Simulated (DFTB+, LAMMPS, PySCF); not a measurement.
## Diamond-structure Si, equilibrium lattice constant a

Reference value: 5.421 Å (measured, static lattice: zero-point anharmonic expansion removed; as tabulated in Mejia-Rodriguez and Trickey (2018), arXiv:1807.09216).

### Question
What do DFTB Si–O set cp2k-nonscc-sid, SNAP Si_Zuo_JPCA2020.snap, PBE, PBE0, Hartree–Fock, MP2 give, and how far is each from the reference?

### Answer

```
level (code)                              value (Å)  error (%)
-------------------------------------  ------------  ---------
DFTB Si–O set cp2k-nonscc-sid (DFTB+)         5.392      -0.53
SNAP Si_Zuo_JPCA2020.snap (LAMMPS)            5.474      +0.98
PBE (PySCF)                            5.481 ± 0.02      +1.11
PBE0 (PySCF)                           5.442 ± 0.02      +0.39
Hartree–Fock (PySCF)                   5.507 ± 0.02      +1.59
MP2 (PySCF)                            5.403 ± 0.02      -0.33
```

Leaving aside DFTB Si–O set cp2k-nonscc-sid (files made for compounds), SNAP Si_Zuo_JPCA2020.snap (such potentials are often fitted to it): Once the reference is moved by up to 0.11 % (a margin picked here for doubts on the reference and the settings) and values within 0.10 % count as equal, the nearest can be MP2 (-0.33 %) or PBE0 (+0.39 %). Farthest off among them: Hartree–Fock (+1.59 %). Within 0.5 %: PBE0, MP2.

A ± on a computed value is a rough bar: the spread of its extrapolation, a floor set from checks against published values, or a statistical error. DFTB Si–O set cp2k-nonscc-sid: this tight-binding set is not self-consistent in the charges.

Machine-learned potentials (SNAP Si_Zuo_JPCA2020.snap) are trained on DFT data: a solid inside that data is no test of them.

Differences are worked out from the printed values.
